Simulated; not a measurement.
With PBEsol (plane waves, PAW), TiCo in the CsCl type structure (Pm-3m) relaxes to a = 2.939 Å. Against the elements it lies at -404 meV/atom, with no fitted shifts.

Electronic character: metallic (no gap). The magnetic state found is ferromagnetic. The net moment is 0.32 μB per atom.

The bulk modulus is 180 GPa. The relaxed-ion elastic constants in GPa are C11 = 234, C12 = 154, C44 = 64.6. The elastic constants imply a Debye temperature near 398 K.

Measured, for comparison: a (Å) 2.995 [room temperature; as given in arXiv:1910.09660] against 2.939; B₀ (GPa) 154 [room temperature; as given in arXiv:1910.09660] against 180; ΔH_f (eV/atom) -0.43 [room temperature; 298 K; as given in Amanda Wang, Ryan Kingsbury, Matthew McDermott et al., Scientific Reports (2021), doi:10.1038/s41598-021-94550-5] against -0.40. The calculation is for a static lattice.

The cell was relaxed with PBEsol under the symmetry of its start. Magnetic state: ferromagnetic, chosen from 3 collinear starts compared on coarse meshes (ties went to the first, and starts can fall back to one state), not a proven ground state. As this level gives no gap, shear constants depend on the k-mesh and smearing (Fermi–Dirac, 0.1 eV here). The references are the lowest solids computed at this level, not always the standard phases.

Potentials: the later of the program's two PAW sets.
